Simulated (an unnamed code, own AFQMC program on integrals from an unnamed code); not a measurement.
# Al₂H₂ (singlet): quantum Monte Carlo beside coupled cluster at distance Al1–H3 = 1.617 Å, cc-pVDZ

How near does AFQMC come to the top of the ladder for Al₂H₂ (singlet)?

The runs use the unnamed code, Gaussian basis, and an in-house AFQMC program on its integrals; all values are calculated; cc-pVDZ, frozen cores.

Plan: PBE (unrestricted); r2SCAN (unrestricted); PBE0 (unrestricted); B3LYP (unrestricted); wB97M-V (unrestricted); B2PLYP (unrestricted); CCSD(T) on RHF; CCSDT(Q) on RHF; Phaseless AFQMC, CISD trial on RHF; Phaseless AFQMC, single-determinant trial on RHF; Free-projection AFQMC, CISD trial on RHF; Phaseless AFQMC, first-order trial on RHF; Phaseless AFQMC, single-determinant trial on RHF; Phaseless AFQMC, CISD trial on RHF; UHF; CCSD(T) on UHF; CCSDT(Q) on UHF; Phaseless AFQMC, CISD trial on UHF; Phaseless AFQMC, single-determinant trial on UHF; Free-projection AFQMC, CISD trial on UHF; Phaseless AFQMC, first-order trial on UHF; Phaseless AFQMC, CISD trial on UHF.

7 further runs of the same task are left out: 7 that didn't finish.

## (1) What is computed

The geometry derives from a PBE0/def2-TZVP stationary point (not a proven minimum). One bond is set to the value named and the two fragments are kept rigid.

4 atoms, charge 0, spin multiplicity 1.

Atoms are counted from 1 here; the program's logs count them from 0.

Bond lengths: Al1–Al2 2.634 Å, Al1–H3 1.617 Å, Al1–H4 1.823 Å, Al2–H4 1.894 Å. Angles: Al2–Al1–H3 148.7°, Al2–Al1–H4 46.0°, H3–Al1–H4 102.7°, Al1–Al2–H4 43.8°, Al1–H4–Al2 90.2°.

## (2) PBE (unrestricted)

in.yaml

```yaml
crystal:
  periodic: [false, false, false]
  atoms:
    - {symbol: Al, position_ang: [0.000000, 0.092491, 1.264725]}
    - {symbol: Al, position_ang: [0.000000, -0.019298, -1.366900]}
    - {symbol: H, position_ang: [0.000000, -0.688202, 2.680370]}
    - {symbol: H, position_ang: [0.000000, -1.271083, 0.054761]}
basis:
  gaussian: {orbitals: cc-pVDZ}
magnetization: {spin_polarized: true, initial_magnetization: 0}
hamiltonian: {xc: {name: PBE}}
output: {orbitals: {seedname: orbitals}}
```

Run with:

```
> dft run in.yaml --threads 1 --pin off --events-out ev --progress --plain --max-ram 1382MiB
```

What it wrote (excerpt; [...] marks lines left out):

```text
Functional definition: PBE
  name "PBE"
  cite "Perdew, Burke & Ernzerhof, Phys. Rev. Lett. 77, 3865 (1996) doi:10.1103/PhysRevLett.77.3865"
  parent pbe
[...]
448 factors; integrals over basis functions are off by at most 1.2e-3 eV
[...]
mean field -13216.66438880 eV, -485.7034577116 hartree, gradient 6.1e-6 eV, S^2 0.000000; 5 other end points of the search recorded, 0 dependent functions left out
reference -13216.66442369 eV, -485.7034589938 hartree; 14, 14 occupied and 32, 32 virtual orbitals, 448 factors
Total energy: -13216.66442369 eV, -485.7034589938 hartree
```

Wall time 3 s (1 thread of Arm Neoverse V1, shared host).

From the report: ⟨S²⟩ of the determinant 0.000 (pure singlet: 0.00).

## (3) r2SCAN (unrestricted)

in.yaml, as its differences from that of step 2:

```diff
@@ -10,3 +10,2 @@
 magnetization: {spin_polarized: true, initial_magnetization: 0}
-hamiltonian: {xc: {name: PBE}}
-output: {orbitals: {seedname: orbitals}}
+hamiltonian: {xc: {name: r2SCAN}}
```

Same command.

What it wrote (excerpt; [...] marks lines left out):

```text
Functional definition: r2SCAN
  name "r2SCAN"
  cite "Furness, Kaplan, Ning, Perdew & Sun, J. Phys. Chem. Lett. 11, 8208 (2020) doi:10.1021/acs.jpclett.0c02405"
  cite "Furness, Kaplan, Ning, Perdew & Sun, J. Phys. Chem. Lett. 11, 9248 (2020) doi:10.1021/acs.jpclett.0c03077"
  parent r2scan
[...]
448 factors; integrals over basis functions are off by at most 1.2e-3 eV
[...]
mean field -13222.49504599 eV, -485.9177304110 hartree, gradient 3.1e-5 eV, S^2 0.302894; 10 other end points of the search recorded, 0 dependent functions left out
reference -13222.49506088 eV, -485.9177309583 hartree; 14, 14 occupied and 32, 32 virtual orbitals, 448 factors
Total energy: -13222.49506088 eV, -485.9177309583 hartree
```

Wall time 13 s (1 thread of Arm Neoverse V1, shared host).

From the report: ⟨S²⟩ of the determinant 0.303 (pure singlet: 0.00).

## (4) PBE0 (unrestricted)

in.yaml, as its differences from that of step 3:

```diff
@@ -10,2 +10,3 @@
 magnetization: {spin_polarized: true, initial_magnetization: 0}
-hamiltonian: {xc: {name: r2SCAN}}
+hamiltonian: {xc: {name: PBE0}}
+output: {orbitals: {seedname: orbitals}}
```

The command is unchanged.

What it wrote (excerpt; [...] marks lines left out):

```text
Functional definition: PBE0
  name "PBE0"
  cite "Adamo & Barone, J. Chem. Phys. 110, 6158 (1999) doi:10.1063/1.478522"
  cite "Perdew, Burke & Ernzerhof, Phys. Rev. Lett. 77, 3865 (1996) doi:10.1103/PhysRevLett.77.3865"
  parent pbe
[...]
448 factors; integrals over basis functions are off by at most 1.2e-3 eV
[...]
mean field -13217.93581658 eV, -485.7501818205 hartree, gradient 2.3e-6 eV, S^2 0.000000; 3 other end points of the search recorded, 0 dependent functions left out
reference -13217.93584279 eV, -485.7501827838 hartree; 14, 14 occupied and 32, 32 virtual orbitals, 448 factors
Total energy: -13217.93584279 eV, -485.7501827838 hartree
```

Wall time 3.1 s (1 thread of Arm Neoverse V1, shared host).

From the report: ⟨S²⟩ of the determinant 0.000 (pure singlet: 0.00).

## (5) B3LYP (unrestricted)

in.yaml, as its differences from that of step 4:

```diff
@@ -10,3 +10,2 @@
 magnetization: {spin_polarized: true, initial_magnetization: 0}
-hamiltonian: {xc: {name: PBE0}}
-output: {orbitals: {seedname: orbitals}}
+hamiltonian: {xc: {name: B3LYP}}
```

The command is unchanged.

What it wrote (excerpt; [...] marks lines left out):

```text
Functional definition: B3LYP
  name "B3LYP"
  cite "Stephens, Devlin, Chabalowski & Frisch, J. Phys. Chem. 98, 11623 (1994) doi:10.1021/j100096a001"
  cite "Becke, Phys. Rev. A 38, 3098 (1988) doi:10.1103/PhysRevA.38.3098"
  cite "Lee, Yang & Parr, Phys. Rev. B 37, 785 (1988) doi:10.1103/PhysRevB.37.785"
  cite "Vosko, Wilk & Nusair, Can. J. Phys. 58, 1200 (1980) doi:10.1139/p80-159"
[...]
448 factors; integrals over basis functions are off by at most 1.2e-3 eV
[...]
mean field -13225.47127144 eV, -486.0271046791 hartree, gradient 1.9e-5 eV, S^2 0.000000; 2 other end points of the search recorded, 0 dependent functions left out
reference -13225.47148812 eV, -486.0271126419 hartree; 14, 14 occupied and 32, 32 virtual orbitals, 448 factors
Total energy: -13225.47148812 eV, -486.0271126419 hartree
```

It took 2.1 s on 1 thread of Arm Neoverse V1, shared host.

From the report: ⟨S²⟩ of the determinant 0.000 (pure singlet: 0.00).

## (6) wB97M-V (unrestricted)

in.yaml, as its differences from that of step 5:

```diff
@@ -10,2 +10,3 @@
 magnetization: {spin_polarized: true, initial_magnetization: 0}
-hamiltonian: {xc: {name: B3LYP}}
+hamiltonian: {xc: {name: wB97M-V}}
+output: {orbitals: {seedname: orbitals}}
```

Launched as before.

What it wrote (excerpt; [...] marks lines left out):

```text
Functional definition: wB97M-V
  name "wB97M-V"
  cite "Mardirossian & Head-Gordon, J. Chem. Phys. 144, 214110 (2016) doi:10.1063/1.4952647"
  cite "Becke, J. Chem. Phys. 107, 8554 (1997) doi:10.1063/1.475007"
  cite "Vydrov & Van Voorhis, J. Chem. Phys. 133, 244103 (2010) doi:10.1063/1.3521275"
  # Of w^i u^j: cxij and so on, Table III.
[...]
  gx(w, u) = 1 - cx + cx01*u + cx10*w
[...]
448 factors; integrals over basis functions are off by at most 1.2e-3 eV
171 factors; integrals over basis functions are off by at most 1.6e-5 eV
[...]
mean field -13223.21685356 eV, -485.9442563499 hartree, gradient 3.3e-5 eV, S^2 0.000000; 2 other end points of the search recorded, 0 dependent functions left out
reference -13223.21689529 eV, -485.9442578835 hartree; 14, 14 occupied and 32, 32 virtual orbitals, 448 factors
Total energy: -13223.21689529 eV, -485.9442578835 hartree
```

Wall time 8.5 s (1 thread of Arm Neoverse V1, shared host).

From the report: ⟨S²⟩ of the determinant 0.000 (pure singlet: 0.00).

## (7) B2PLYP (unrestricted)

in.yaml, as its differences from that of step 6:

```diff
@@ -10,3 +10,3 @@
 magnetization: {spin_polarized: true, initial_magnetization: 0}
-hamiltonian: {xc: {name: wB97M-V}}
-output: {orbitals: {seedname: orbitals}}
+hamiltonian: {xc: {name: B2PLYP}}
+correlation: {electrons: outside_noble_gas}
```

The command is unchanged.

What it wrote (excerpt; [...] marks lines left out):

```text
Functional definition: B2PLYP
  name "B2PLYP"
  cite "Grimme, J. Chem. Phys. 124, 034108 (2006) doi:10.1063/1.2148954"
  cite "Becke, Phys. Rev. A 38, 3098 (1988) doi:10.1103/PhysRevA.38.3098"
  cite "Lee, Yang & Parr, Phys. Rev. B 37, 785 (1988) doi:10.1103/PhysRevB.37.785"
[...]
448 factors; integrals over basis functions are off by at most 1.2e-3 eV
[...]
mean field -13216.43430625 eV, -485.6950023336 hartree, gradient 9.3e-7 eV, S^2 0.000000; 6 other end points of the search recorded, 0 dependent functions left out
10 core orbitals not correlated: weight in the atoms' cores, before any rotation towards them, 1.000 or more for the frozen orbitals, at most 0.000 for the correlated occupied ones
reference -13216.43444385 eV, -485.6950073904 hartree; 4, 4 occupied and 32, 32 virtual orbitals, 448 factors
second order -4.17593967 eV of doubles, -0.00000000 eV of singles
Total energy: -13217.56194756 eV, -485.7364423875 hartree
```

Run time: 4.1 s. Hardware: 1 thread of Arm Neoverse V1, shared host.

From the report: ⟨S²⟩ of the determinant 0.000 (pure singlet: 0.00).

## (8) CCSD(T) on RHF

in.yaml, as its differences from that of step 7:

```diff
@@ -9,4 +9,3 @@
   gaussian: {orbitals: cc-pVDZ}
-magnetization: {spin_polarized: true, initial_magnetization: 0}
-hamiltonian: {xc: {name: B2PLYP}}
-correlation: {electrons: outside_noble_gas}
+magnetization: {spin_polarized: false}
+correlation: {method: ccsd_t, electrons: outside_noble_gas, hamiltonian_folder: ham}
```

The command is unchanged.

What it wrote (excerpt; [...] marks lines left out):

```text
Functional definition: HF
  name "HF"
  cite "Fock, Z. Phys. 61, 126 (1930) doi:10.1007/BF01340294"
  parent pbe
[...]
448 factors; integrals over basis functions are off by at most 1.2e-3 eV
[...]
mean field -13195.45954560 eV, -484.9241940972 hartree, gradient 1.6e-6 eV, S^2 0.000000; 0 other end points of the search recorded, 0 dependent functions left out; unrestricted orbitals would lower it
[...]
reference -13195.45954560 eV, -484.9241940972 hartree; 4, 4 occupied and 32, 32 virtual orbitals, 448 factors
second order -3.19560992 eV of doubles, -0.00000000 eV of singles
cycle   1  -3.89068593 eV  change   -7.0e-1 eV  update   8.7e-2
[...]
cycle  11  -4.22570290 eV  change   -8.1e-7 eV  update   8.9e-6
perturbative correction -0.13484644 eV, -0.0049555152 hartree
Total energy: -13199.82009494 eV, -485.0844413298 hartree
```

Run time: 0.48 s. Hardware: 1 thread of Arm Neoverse V1, shared host.

From the report: correlation -4.3605 eV; T1 0.017; largest double amplitude 0.10.

This run also writes the integrals to the folder ham.

## (9) CCSDT(Q) on RHF

in.yaml, as its differences from that of step 8:

```diff
@@ -10,2 +10,2 @@
 magnetization: {spin_polarized: false}
-correlation: {method: ccsd_t, electrons: outside_noble_gas, hamiltonian_folder: ham}
+correlation: {method: ccsdt_q, electrons: outside_noble_gas}
```

Launched as before.

What it wrote (excerpt; [...] marks lines left out):

```text
Functional definition: HF
  name "HF"
  cite "Fock, Z. Phys. 61, 126 (1930) doi:10.1007/BF01340294"
  parent pbe
[...]
873 factors; integrals over basis functions are off by at most 1.6e-7 eV
[...]
mean field -13195.45957952 eV, -484.9241953435 hartree, gradient 1.7e-6 eV, S^2 0.000000; 0 other end points of the search recorded, 0 dependent functions left out; unrestricted orbitals would lower it
[...]
reference -13195.45957952 eV, -484.9241953435 hartree; 4, 4 occupied and 32, 32 virtual orbitals, 873 factors
second order -3.19567238 eV of doubles, -0.00000000 eV of singles
cycle   1  -3.89070522 eV  change   -7.0e-1 eV  update   9.4e-2
[...]
cycle  18  -4.39604781 eV  change    3.1e-7 eV  update   6.7e-7
perturbative correction -0.00867672 eV, -0.0003188636 hartree
Total energy: -13199.86430405 eV, -485.0860659844 hartree
```

Wall time 3.3 s (1 thread of Arm Neoverse V1, shared host).

From the report: correlation -4.4047 eV; T1 0.018; largest double amplitude 0.12.

## (10) Phaseless AFQMC, CISD trial on RHF

It reads the integrals that the CCSD(T) run on this determinant wrote.

Run with:

```
> afqmc ham --method phaseless --trial cisd --walkers 70 --populations 1 --least-time 40 --time-step 0.005 --steps-per-block 50 --equilibration-blocks 28 --max-blocks 300 --target-error 0.00034 --factor-cut 1e-05 --seed 9849 --release-times 0.24,0.51,0.99,1.62,2.4 --release-step 0.03 --release-every 4 --taylor-order 6
```

What it wrote:

```text
orbitals 36  electrons 4 4  factors 266 of 448
reference energy -484.92419410 Eh
CCSD correlation -0.15529164 Eh in 12 cycles, weight of the determinant in the CISD state 0.8522
energy of the start -485.079486 Eh
 block  time / (1/Eh)  mean weight  energy / Eh
     1     0.250  0.9992  -485.077480
     2     0.500  0.9998  -485.077892
     3     0.750  0.9999  -485.079104
     4     1.000  1.0005  -485.080070
     5     1.250  1.0013  -485.080398
     6     1.500  1.0008  -485.080477
     7     1.750  0.9999  -485.080579
     8     2.000  1.0003  -485.081039
     9     2.250  1.0002  -485.081805
    10     2.500  0.9993  -485.082843
    13     3.250  1.0002  -485.081944
    17     4.250  1.0016  -485.082972
    21     5.250  0.9993  -485.084172
    25     6.250  0.9989  -485.085227
    29     7.250  1.0021  -485.080522
    33     8.250  0.9990  -485.082970
    37     9.250  0.9995  -485.084855
    41    10.250  0.9990  -485.086249
    45    11.250  0.9996  -485.082812
    49    12.250  1.0016  -485.085912
    53    13.250  0.9989  -485.087096
    57    14.250  1.0000  -485.083684
    61    15.250  0.9999  -485.090449
    65    16.250  0.9987  -485.085976
    69    17.250  1.0001  -485.089056
    73    18.250  1.0011  -485.086138
    77    19.250  1.0018  -485.085485
    81    20.250  1.0005  -485.088113
    85    21.250  1.0001  -485.089621
    89    22.250  0.9986  -485.090149
    93    23.250  1.0005  -485.087894
    97    24.250  1.0005  -485.085934
   101    25.250  1.0009  -485.088016
   105    26.250  1.0006  -485.088580
   109    27.250  1.0002  -485.081125
   113    28.250  1.0004  -485.085544
   117    29.250  0.9997  -485.084115
   121    30.250  0.9991  -485.081991
   125    31.250  0.9990  -485.091456
   129    32.250  1.0016  -485.084480
   133    33.250  0.9992  -485.084380
   137    34.250  1.0016  -485.087390
   141    35.250  0.9996  -485.088963
   145    36.250  1.0004  -485.083154
   149    37.250  1.0005  -485.086147
   153    38.250  1.0005  -485.084974
   157    39.250  1.0001  -485.087889
   161    40.250  1.0006  -485.084215
   165    41.250  1.0012  -485.084010
   169    42.250  0.9982  -485.081389
   173    43.250  1.0015  -485.084566
   177    44.250  1.0017  -485.085061
   181    45.250  1.0009  -485.082132
   185    46.250  0.9993  -485.085763
blocks merged  error / Eh  count
     1  0.000210  160
     2  0.000264  80
     4  0.000297  40
     8  0.000282  20
    16  0.000371  10
released: time / (1/Eh)  energy / Eh  error  mean overlap
  0.24  -485.086410  0.000527  0.9952
  0.51  -485.086451  0.000564  0.9913
  0.99  -485.085717  0.000441  1.0086
  1.62  -485.086703  0.000459  0.9974
  2.40  -485.086708  0.000390  0.9548
energy -485.085968 +/- 0.000297 Eh
```

Energy -13199.8616 ± 0.0081 eV. Caveats: constraint bias not in the error.

## (11) Phaseless AFQMC, single-determinant trial on RHF

It reads the integrals that the CCSD(T) run on this determinant wrote.

Run with:

```
> afqmc ham --method phaseless --trial hf --walkers 140 --populations 1 --least-time 40 --time-step 0.005 --steps-per-block 20 --equilibration-blocks 112 --max-blocks 600 --target-error 0.00102 --factor-cut 1e-05 --seed 9329 --taylor-order 6
```

What it wrote:

```text
orbitals 36  electrons 4 4  factors 266 of 448
reference energy -484.92419410 Eh
CCSD correlation -0.15529164 Eh in 12 cycles, weight of the determinant in the CISD state 0.8522
energy of the start -484.924194 Eh
 block  time / (1/Eh)  mean weight  energy / Eh
     1     0.100  1.0001  -484.944076
     2     0.200  1.0001  -484.958163
     3     0.300  1.0004  -484.972274
     4     0.400  1.0016  -484.982660
     5     0.500  1.0020  -484.992121
     6     0.600  1.0003  -485.001388
     7     0.700  0.9993  -485.013269
     8     0.800  0.9996  -485.016256
     9     0.900  1.0012  -485.023478
    10     1.000  1.0001  -485.027090
    18     1.800  0.9988  -485.056974
    35     3.500  0.9993  -485.065057
    52     5.200  0.9998  -485.116579
    69     6.900  1.0000  -485.065183
    86     8.600  0.9997  -485.102380
   103    10.300  0.9997  -485.084280
   120    12.000  0.9994  -485.082983
   137    13.700  0.9988  -485.116468
   154    15.400  0.9992  -485.098318
   171    17.100  0.9996  -485.085801
   188    18.800  0.9999  -485.065544
   205    20.500  0.9989  -485.068173
   222    22.200  0.9999  -485.093010
   239    23.900  1.0009  -485.079418
   256    25.600  1.0000  -485.087814
   273    27.300  1.0013  -485.100076
   290    29.000  1.0001  -485.095808
   307    30.700  0.9989  -485.083009
   324    32.400  1.0008  -485.083769
   341    34.100  1.0002  -485.085155
   358    35.800  1.0023  -485.110058
   375    37.500  0.9995  -485.087033
   392    39.200  1.0007  -485.108691
   409    40.900  0.9996  -485.079806
   426    42.600  1.0001  -485.101717
   443    44.300  1.0006  -485.069771
   460    46.000  1.0007  -485.075190
   477    47.700  0.9989  -485.071122
   494    49.400  1.0002  -485.079739
   511    51.100  1.0012  -485.062563
   528    52.800  0.9988  -485.109479
   545    54.500  1.0003  -485.094092
   562    56.200  0.9989  -485.094855
   579    57.900  1.0008  -485.087870
   596    59.600  0.9993  -485.080365
   613    61.300  0.9999  -485.066438
   630    63.000  1.0009  -485.079551
   647    64.700  1.0000  -485.081547
   664    66.400  0.9995  -485.068893
   681    68.100  0.9994  -485.068380
   698    69.800  1.0015  -485.082232
blocks merged  error / Eh  count
     1  0.000544  600
     2  0.000728  300
     4  0.000970  150
     8  0.001270  75
    16  0.001559  37
    32  0.001833  18
    64  0.002257  9
energy -485.086737 +/- 0.001833 Eh
```

Energy -13199.8826 ± 0.0499 eV. Caveats: constraint bias not in the error; error above the target. The error still grows with block length (0.0424 to 0.0614 eV), so the bar may be too small.

## (12) Free-projection AFQMC, CISD trial on RHF

It reads the integrals that the CCSD(T) run on this determinant wrote.

Run with:

```
> afqmc ham --method free --trial cisd --walkers 70 --time-step 0.03 --max-blocks 80 --target-error 0.00034 --factor-cut 1e-05 --seed 8751 --times 0,0.3,0.6,1.2,1.8,2.4,3.6,4.8,6 --taylor-order 8
```

What it wrote:

```text
orbitals 36  electrons 4 4  factors 266 of 448
reference energy -484.92419410 Eh
CCSD correlation -0.15529164 Eh in 12 cycles, weight of the determinant in the CISD state 0.8522
repeat  energy at the last time / Eh  error
    10  -485.087686  0.000760
    20  -485.088080  0.000645
    30  -485.086964  0.000773
    40  -485.086731  0.000599
    50  -485.086834  0.000588
    60  -485.086833  0.000532
    70  -485.086845  0.000506
    80  -485.086875  0.000464
time / (1/Eh)  energy / Eh  error  mean overlap
  0.00  -485.079525  0.000167  1.1753
  0.30  -485.081625  0.000178  1.1894
  0.60  -485.083002  0.000179  1.1914
  1.20  -485.084474  0.000203  1.1954
  1.80  -485.085235  0.000231  1.1818
  2.40  -485.085840  0.000218  1.1669
  3.60  -485.086128  0.000281  1.1561
  4.80  -485.086702  0.000392  1.1370
  6.00  -485.086875  0.000464  1.1529
energy -485.086875 +/- 0.000464 Eh
```

Energy -13199.8863 ± 0.0126 eV. Caveats: remainder of the start not in the error.

(Part 1 of 3 ends here.)
